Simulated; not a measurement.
Q: BAs (zinc blende, F-43m) is relaxed with r²SCAN in a plane-wave PAW code. What lattice parameters of the conventional cell result?

A: a = 4.782 Å.

Q: Is it a metal or does it have a gap at this level?

A: A gap of 1.37 eV, indirect.

Measured, for comparison: gap (eV) 1.82 [indirect, absorption edge; room temperature; sources disagree; as given in Joon Sang Kang, Man Li, Huan Wu et al., Applied Physics Letters (2019), arXiv:1911.11281] against 1.37; a (Å) 4.777 [room temperature; as given in M J Lucero, T M Henderson, G E Scuseria, Journal of Physics Condensed Matter (2012), arXiv:1111.4515] against 4.782. The calculation is for a static lattice.

The cell was relaxed with r²SCAN under the symmetry of its start; phonons on a q-mesh show no instability. Scalar-relativistic: spin–orbit coupling is off unless named, which matters more the heavier the elements.

Potentials: the earlier of the program's two PAW sets. The files were generated under PBE; for other functionals the program regenerates the frozen cores, and for LDA and PBEsol the local potential too.
